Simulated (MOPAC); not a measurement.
# PM7 run of C2H3ClO (acetyl chloride)

Wanted: a geometry optimisation of C2H3ClO (acetyl chloride). 

The calculation is run with MOPAC 23.2.5.

1 further run of the same task is left out (set aside as unsound or not needed).

**Measured values to compare with.**

From NIST CCCBDB, for the gas: dipole moment 2.72 D.

From Active Thermochemical Tables, for the gas at 298.15 K: heat of formation -57.7 kcal/mol.

How close the calculation comes is told below.

**1. The system as given**

The species is C2H3ClO (7 atoms), meant as a singlet with charge 0. As SMILES, `CC(=O)Cl`. All atoms were displaced at random from a relaxed shape. The run starts from this shape.

Bond lengths: C1–C2 1.477 Å, C2–O3 1.155 Å, C2–Cl4 1.767 Å, C1–H5 1.114 Å, C1–H6 1.102 Å, C1–H7 1.075 Å. Angles: C1–C2–O3 128.0°, C1–C2–Cl4 111.3°, O3–C2–Cl4 120.7°, C2–C1–H5 109.5°, C2–C1–H6 110.1°, C2–C1–H7 111.9°, H5–C1–H6 108.8°, H5–C1–H7 109.0°, H6–C1–H7 107.5°.

**2. A structure relaxation at PM7**

mol.mop

```
PM7 CYCLES=300 DISP GRADIENTS GNORM=0.01 EF BONDS AUX(PRECISION=6) T=10M THREADS=1
C2H3ClO

C      0.141374 1     0.640669 1     0.089577 1
C      0.011538 1    -0.828463 1     0.015980 1
O      0.670935 1    -1.626706 1     0.527652 1
Cl    -1.334616 1    -1.302553 1    -1.026238 1
H      0.973275 1     0.906470 1     0.780592 1
H     -0.792715 1     1.084041 1     0.470474 1
H      0.335052 1     1.075573 1    -0.874741 1
```

Launch:

```bash
$ mopac mol.mop
```

mol.out:

```text
MOPAC v23.2.5
PM7 CALCULATION RESULTS

 *  PM7        - The PM7 Hamiltonian to be used
 *  EF         - USE EF ROUTINE FOR MINIMUM SEARCH
 *  THREADS=1  - MULTI-THREADING NOT USED
 *  CYCLES=    - DO A MAXIMUM OF 300 STEPS
 *  GNORM      - EXIT WHEN GRADIENT NORM DROPS BELOW 0.010
 *  AUX        - OUTPUT AUXILIARY INFORMATION
 *  GRADIENTS  - ALL GRADIENTS TO BE PRINTED
 *  DISP       - PRINT DISPERSION AND HYDROGEN BOND ENERGIES
 *  BONDS      - FINAL BOND-ORDER MATRIX TO BE PRINTED
PM7 CYCLES=300 DISP GRADIENTS GNORM=0.01 EF BONDS AUX(PRECISION=6) T=10M THREADS=1
 C2H3ClO

   ATOM   CHEMICAL          X               Y               Z
  NUMBER   SYMBOL      (ANGSTROMS)     (ANGSTROMS)     (ANGSTROMS)

     1       C          0.14137400  *   0.64066900  *   0.08957700  *
     2       C          0.01153800  *  -0.82846300  *   0.01598000  *
     3       O          0.67093500  *  -1.62670600  *   0.52765200  *
     4      Cl         -1.33461600  *  -1.30255300  *  -1.02623800  *
     5       H          0.97327500  *   0.90647000  *   0.78059200  *
     6       H         -0.79271500  *   1.08404100  *   0.47047400  *
     7       H          0.33505200  *   1.07557300  *  -0.87474100  *

          CARTESIAN COORDINATES

    NO.       ATOM           X           Y           Z

     1         C          0.1414      0.6407      0.0896
     2         C          0.0115     -0.8285      0.0160
     3         O          0.6709     -1.6267      0.5277
     4        Cl         -1.3346     -1.3026     -1.0262
     5         H          0.9733      0.9065      0.7806
     6         H         -0.7927      1.0840      0.4705
     7         H          0.3351      1.0756     -0.8747

           Empirical Formula: C2 H3 O Cl  =     7 atoms

      MOLECULAR POINT GROUP   :   Cs

      RHF CALCULATION, NO. OF DOUBLY OCCUPIED LEVELS = 12

          Geometry optimization using EF

          DIAGONAL MATRIX USED AS START HESSIAN

 CYCLE:     1 TIME:   0.008 TIME LEFT: 10.00M  GRAD.:    96.679 HEAT: -56.62845
 CYCLE:     2 TIME:   0.008 TIME LEFT: 10.00M  GRAD.:    28.127 HEAT: -57.69337
 CYCLE:     3 TIME:   0.000 TIME LEFT: 10.00M  GRAD.:    14.643 HEAT: -58.02798
 CYCLE:     4 TIME:   0.004 TIME LEFT: 10.00M  GRAD.:    13.174 HEAT: -58.25960
 CYCLE:     5 TIME:   0.004 TIME LEFT: 10.00M  GRAD.:     7.815 HEAT: -58.39756
 CYCLE:     6 TIME:   0.000 TIME LEFT: 10.00M  GRAD.:     9.461 HEAT: -58.41650
 CYCLE:     7 TIME:   0.004 TIME LEFT: 10.00M  GRAD.:     4.295 HEAT: -58.44752
 CYCLE:     8 TIME:   0.004 TIME LEFT: 10.00M  GRAD.:     1.853 HEAT: -58.45298
 CYCLE:     9 TIME:   0.000 TIME LEFT: 10.00M  GRAD.:     1.200 HEAT: -58.45518
 CYCLE:    10 TIME:   0.004 TIME LEFT: 10.00M  GRAD.:     0.604 HEAT: -58.45597
 CYCLE:    11 TIME:   0.000 TIME LEFT: 10.00M  GRAD.:     0.294 HEAT: -58.45632
 CYCLE:    12 TIME:   0.004 TIME LEFT: 10.00M  GRAD.:     0.207 HEAT: -58.45648
 CYCLE:    13 TIME:   0.004 TIME LEFT: 10.00M  GRAD.:     0.197 HEAT: -58.45655
 CYCLE:    14 TIME:   0.000 TIME LEFT: 10.00M  GRAD.:     0.176 HEAT: -58.45662
 CYCLE:    15 TIME:   0.004 TIME LEFT: 10.00M  GRAD.:     0.138 HEAT: -58.45664
 CYCLE:    16 TIME:   0.004 TIME LEFT: 10.00M  GRAD.:     0.087 HEAT: -58.45664
 CYCLE:    17 TIME:   0.000 TIME LEFT: 10.00M  GRAD.:     0.073 HEAT: -58.45665
 CYCLE:    18 TIME:   0.004 TIME LEFT: 10.00M  GRAD.:     0.102 HEAT: -58.45669
 CYCLE:    19 TIME:   0.000 TIME LEFT: 10.00M  GRAD.:     0.125 HEAT: -58.45670
 CYCLE:    20 TIME:   0.004 TIME LEFT: 10.00M  GRAD.:     0.116 HEAT: -58.45671
 CYCLE:    21 TIME:   0.004 TIME LEFT: 10.00M  GRAD.:     0.122 HEAT: -58.45673
 CYCLE:    22 TIME:   0.000 TIME LEFT: 10.00M  GRAD.:     0.123 HEAT: -58.45676
 CYCLE:    23 TIME:   0.004 TIME LEFT: 10.00M  GRAD.:     0.110 HEAT: -58.45699
 CYCLE:    24 TIME:   0.004 TIME LEFT: 10.00M  GRAD.:     1.147 HEAT: -58.45589
 CYCLE:    25 TIME:   0.004 TIME LEFT: 10.00M  GRAD.:     0.331 HEAT: -58.45746
 CYCLE:    26 TIME:   0.000 TIME LEFT: 10.00M  GRAD.:     0.128 HEAT: -58.45711
 CYCLE:    27 TIME:   0.004 TIME LEFT: 10.00M  GRAD.:     0.105 HEAT: -58.45741
 CYCLE:    28 TIME:   0.004 TIME LEFT: 10.00M  GRAD.:     0.713 HEAT: -58.45731
 CYCLE:    29 TIME:   0.000 TIME LEFT: 10.00M  GRAD.:     0.278 HEAT: -58.45767
 CYCLE:    30 TIME:   0.004 TIME LEFT: 10.00M  GRAD.:     0.164 HEAT: -58.45774
 CYCLE:    31 TIME:   0.004 TIME LEFT: 10.00M  GRAD.:     0.120 HEAT: -58.45761
 CYCLE:    32 TIME:   0.004 TIME LEFT: 10.00M  GRAD.:     0.075 HEAT: -58.45774
 CYCLE:    33 TIME:   0.000 TIME LEFT: 10.00M  GRAD.:     0.105 HEAT: -58.45776
 CYCLE:    34 TIME:   0.004 TIME LEFT: 10.00M  GRAD.:     0.089 HEAT: -58.45772
 CYCLE:    35 TIME:   0.004 TIME LEFT: 10.00M  GRAD.:     0.127 HEAT: -58.45718
 CYCLE:    36 TIME:   0.000 TIME LEFT: 10.00M  GRAD.:     0.067 HEAT: -58.45753
 CYCLE:    37 TIME:   0.004 TIME LEFT: 10.00M  GRAD.:     0.044 HEAT: -58.45772
 CYCLE:    38 TIME:   0.004 TIME LEFT: 10.00M  GRAD.:     0.192 HEAT: -58.45760
 CYCLE:    39 TIME:   0.000 TIME LEFT: 10.00M  GRAD.:     0.053 HEAT: -58.45765
 CYCLE:    40 TIME:   0.008 TIME LEFT: 10.00M  GRAD.:     1.998 HEAT: -58.45508
 CYCLE:    41 TIME:   0.004 TIME LEFT: 10.00M  GRAD.:     0.149 HEAT: -58.45768
 CYCLE:    42 TIME:   0.000 TIME LEFT: 10.00M  GRAD.:     0.107 HEAT: -58.45764
 CYCLE:    43 TIME:   0.004 TIME LEFT: 10.00M  GRAD.:     0.047 HEAT: -58.45768
 CYCLE:    44 TIME:   0.004 TIME LEFT: 10.00M  GRAD.:     0.647 HEAT: -58.45750
 CYCLE:    45 TIME:   0.000 TIME LEFT: 10.00M  GRAD.:     0.260 HEAT: -58.45769
 CYCLE:    46 TIME:   0.004 TIME LEFT: 10.00M  GRAD.:     0.264 HEAT: -58.45757
 CYCLE:    47 TIME:   0.004 TIME LEFT: 10.00M  GRAD.:     0.097 HEAT: -58.45770

 HEAT OF FORMATION IS ESSENTIALLY STATIONARY

 -------------------------------------------------------------------------------
 PM7 CYCLES=300 DISP GRADIENTS GNORM=0.01 EF BONDS AUX(PRECISION=6) T=10M THREADS=1
 C2H3ClO

     GEOMETRY OPTIMISED USING EIGENVECTOR FOLLOWING (EF).
     SCF FIELD WAS ACHIEVED

                              PM7 CALCULATION

          FINAL HEAT OF FORMATION =        -58.45770 KCAL/MOL =    -244.58703 KJ/MOL

          TOTAL ENERGY            =     -19572.22027 KCAL/MOL = ELECTRONIC ENERGY + CORE-CORE REPULSION
          ENERGY OF ATOMS         =      19513.91172 KCAL/MOL
                              SUM =        -58.30855 KCAL/MOL
          DISPERSION ENERGY       =         -0.14915 KCAL/MOL
                              SUM =        -58.45770 KCAL/MOL = FINAL HEAT OF FORMATION

          TOTAL ENERGY            =       -848.73180 EV
          ELECTRONIC ENERGY       =      -2276.24550 EV
          CORE-CORE REPULSION     =       1427.51370 EV
          COSMO AREA              =        101.35 SQUARE ANGSTROMS
          COSMO VOLUME            =         85.69 CUBIC ANGSTROMS

          GRADIENT NORM           =          0.09675          =       0.03657 PER ATOM
          IONIZATION POTENTIAL    =         11.290609 EV
          HOMO LUMO ENERGIES (EV) =        -11.291 -0.129
          NO. OF FILLED LEVELS    =         12
          MOLECULAR WEIGHT        =         78.4981         POINT GROUP:  Cs

          MOLECULAR DIMENSIONS (Angstroms)

            Atom       Atom       Distance
            H     5   Cl     4     3.69661
            O     3    H     7     3.04151
            H     6    H     7     1.69039

          SCF CALCULATIONS        =         54

          WALL-CLOCK TIME         =      0.145 SECONDS
          COMPUTATION TIME        =      0.098 SECONDS

       FINAL  POINT  AND  DERIVATIVES

   PARAMETER     ATOM    TYPE            VALUE        GRADIENT
      1          1  C    CARTESIAN X     0.138766     -0.007008  KCAL/ANGSTROM
      2          1  C    CARTESIAN Y     0.654480      0.034441  KCAL/ANGSTROM
      3          1  C    CARTESIAN Z     0.097060     -0.004875  KCAL/ANGSTROM
      4          2  C    CARTESIAN X     0.021801      0.013399  KCAL/ANGSTROM
      5          2  C    CARTESIAN Y    -0.812202      0.004364  KCAL/ANGSTROM
      6          2  C    CARTESIAN Z     0.021649     -0.003640  KCAL/ANGSTROM
      7          3  O    CARTESIAN X     0.658843     -0.010002  KCAL/ANGSTROM
      8          3  O    CARTESIAN Y    -1.670452      0.014121  KCAL/ANGSTROM
      9          3  O    CARTESIAN Z     0.530682      0.009894  KCAL/ANGSTROM
     10          4 Cl    CARTESIAN X    -1.330150      0.009481  KCAL/ANGSTROM
     11          4 Cl    CARTESIAN Y    -1.313020     -0.013403  KCAL/ANGSTROM
     12          4 Cl    CARTESIAN Z    -1.031928      0.000530  KCAL/ANGSTROM
     13          5  H    CARTESIAN X     0.980359     -0.029923  KCAL/ANGSTROM
     14          5  H    CARTESIAN Y     0.961619     -0.005024  KCAL/ANGSTROM
     15          5  H    CARTESIAN Z     0.743597     -0.038651  KCAL/ANGSTROM
     16          6  H    CARTESIAN X    -0.774990      0.042564  KCAL/ANGSTROM
     17          6  H    CARTESIAN Y     1.125127     -0.019788  KCAL/ANGSTROM
     18          6  H    CARTESIAN Z     0.504615     -0.007813  KCAL/ANGSTROM
     19          7  H    CARTESIAN X     0.305506     -0.018513  KCAL/ANGSTROM
     20          7  H    CARTESIAN Y     1.111898     -0.014712  KCAL/ANGSTROM
     21          7  H    CARTESIAN Z    -0.895614      0.044554  KCAL/ANGSTROM

   ATOM   CHEMICAL          X               Y               Z
  NUMBER   SYMBOL      (ANGSTROMS)     (ANGSTROMS)     (ANGSTROMS)

     1       C          0.13876557  *   0.65448003  *   0.09706034  *
     2       C          0.02180140  *  -0.81220208  *   0.02164855  *
     3       O          0.65884280  *  -1.67045228  *   0.53068200  *
     4      Cl         -1.33014958  *  -1.31301953  *  -1.03192796  *
     5       H          0.98035851  *   0.96161872  *   0.74359672  *
     6       H         -0.77499028  *   1.12512709  *   0.50461497  *
     7       H          0.30550643  *   1.11189771  *  -0.89561391  *

                             CARTESIAN COORDINATES

   1    C        0.138765571     0.654480030     0.097060341
   2    C        0.021801404    -0.812202084     0.021648551
   3    O        0.658842798    -1.670452283     0.530682001
   4   Cl       -1.330149577    -1.313019531    -1.031927957
   5    H        0.980358508     0.961618721     0.743596724
   6    H       -0.774990284     1.125127091     0.504614966
   7    H        0.305506427     1.111897708    -0.895613908

           Empirical Formula: C2 H3 O Cl  =     7 atoms

      MOLECULAR POINT GROUP   :   Cs

                  EIGENVALUES
 -32.87436 -28.18828 -25.65286 -20.31289 -16.99195 -16.56242 -16.04505 -14.19059
 -14.09159 -11.52628 -11.43201 -11.29061  -0.12932   0.22658   2.53059   3.86793
   4.26412   4.44906   5.49786  70.20795  70.33804  70.52554  71.32565  71.33261

              NET ATOMIC CHARGES AND DIPOLE CONTRIBUTIONS

  ATOM NO.   TYPE          CHARGE      No. of ELECS.   s-Pop       p-Pop       d-Pop
    1          C          -0.524469        4.5245     1.06130     3.46317
    2          C           0.518955        3.4810     1.15217     2.32888
    3          O          -0.336746        6.3367     1.87039     4.46636
    4         Cl          -0.250704        7.2507     1.98760     5.25587     0.00724
    5          H           0.192763        0.8072     0.80724
    6          H           0.200119        0.7999     0.79988
    7          H           0.200082        0.7999     0.79992
 DIPOLE           X         Y         Z       TOTAL
 POINT-CHG.     0.697     3.650     0.507     3.751
 HYBRID         0.163    -0.199     0.131     0.289
 SUM            0.861     3.451     0.637     3.613

          ATOMIC ORBITAL ELECTRON POPULATIONS

     Atom    s        px        py        pz      x^2-y^2     xz        z^2       yz        xy
    1  C   1.06130   1.21749   1.02753   1.21815
    2  C   1.15217   0.74375   0.86950   0.71563
    3  O   1.87039   1.48286   1.53110   1.45239
    4 Cl   1.98760   1.58410   1.94274   1.72903   0.00136   0.00300   0.00067   0.00086   0.00134
    5  H   0.80724
    6  H   0.79988
    7  H   0.79992

          BONDING CONTRIBUTION OF EACH M.O.

  1.2599  1.5157  0.6892  1.2039  1.4577  1.8196  1.4154  1.5888  1.6707  0.1671
  0.0770  0.9314 -1.8435 -2.2546 -2.0331 -1.9045 -1.9253 -1.9383 -1.8735 -0.0124
 -0.0023 -0.0080 -0.0004 -0.0007

            (VALENCIES)   BOND ORDERS

     1  C     (3.894)     2  C 0.982     5  H 0.946     7  H 0.937     6  H 0.936     3  O 0.050     4 Cl 0.043

     2  C     (3.794)     3  O 1.969     1  C 0.982     4 Cl 0.825

     3  O     (2.194)     2  C 1.969     4 Cl 0.154     1  C 0.050

     4 Cl     (1.032)     2  C 0.825     3  O 0.154     1  C 0.043

     5  H     (0.963)     1  C 0.946

     6  H     (0.960)     1  C 0.936

     7  H     (0.960)     1  C 0.937

 *                    *
 * JOB ENDED NORMALLY *
 *                    *

 TOTAL JOB TIME:             0.15 SECONDS

 == MOPAC DONE ==
```

Run time: 0.18 s. Hardware: 1 thread of AMD EPYC 7R13 (Zen 3), shared host.

Steps, from the record of the run:

| step | energy from the first frame kept (eV) | largest force (eV/Å) |
| --- | --- | --- |
| 0 | 0.0000 | 3.0993 |
| 2 | -0.0607 | 0.3846 |
| 4 | -0.0767 | 0.2272 |
| 6 | -0.0789 | 0.1229 |
| 8 | -0.0792 | 0.0277 |
| 10 | -0.0793 | 0.0085 |
| 12 | -0.0793 | 0.0044 |
| 14 | -0.0793 | 0.0027 |
| 16 | -0.0793 | 0.0016 |
| 18 | -0.0793 | 0.0031 |
| 20 | -0.0793 | 0.0035 |
| 22 | -0.0793 | 0.0024 |
| 24 | -0.0793 | 0.0093 |
| 26 | -0.0793 | 0.0024 |
| 28 | -0.0793 | 0.0068 |
| 30 | -0.0793 | 0.0030 |
| 32 | -0.0793 | 0.0026 |
| 34 | -0.0793 | 0.0029 |
| 36 | -0.0793 | 0.0011 |
| 38 | -0.0793 | 0.0011 |
| 40 | -0.0793 | 0.0035 |
| 42 | -0.0793 | 0.0009 |
| 44 | -0.0793 | 0.0061 |
| 46 | -0.0793 | 0.0022 |

After the run. Bond lengths: C1–C2 1.473 Å, C2–O3 1.184 Å, C2–Cl4 1.786 Å, C1–H5 1.105 Å, C1–H6 1.106 Å, C1–H7 1.106 Å. Angles: C1–C2–O3 131.1°, C1–C2–Cl4 111.7°, O3–C2–Cl4 117.2°, C2–C1–H5 111.5°, C2–C1–H6 112.1°, C2–C1–H7 112.2°, H5–C1–H6 107.2°, H5–C1–H7 107.2°, H6–C1–H7 106.2°.

**3. What came out**

Level: PM7.

```
               quantity           value
total energy at the end    -31.19032 Eh
          dipole moment          3.61 D
            HOMO energy       -11.29 eV
            LUMO energy        -0.13 eV
          HOMO–LUMO gap        11.16 eV
      dispersion energy    -0.62 kJ/mol
      heat of formation  -58.5 kcal/mol
```

**Reading.** At the final geometry: Bond lengths: C1–C2 1.473 Å, C2–O3 1.184 Å, C2–Cl4 1.786 Å, C1–H5 1.105 Å, C1–H6 1.106 Å, C1–H7 1.106 Å. Angles: C1–C2–O3 131.1°, C1–C2–Cl4 111.7°, O3–C2–Cl4 117.2°, C2–C1–H5 111.5°, C2–C1–H6 112.1°, C2–C1–H7 112.2°, H5–C1–H6 107.2°, H5–C1–H7 107.2°, H6–C1–H7 106.2°. The optimisation took 46 steps and changed the energy by -0.079 eV. The measured dipole moment is 2.72 D (NIST CCCBDB); the computed value is 0.89 D (33 %) too high. The measured heat of formation at 298 K is -57.7 kcal/mol (Active Thermochemical Tables); the method is off by -0.7 kcal/mol.
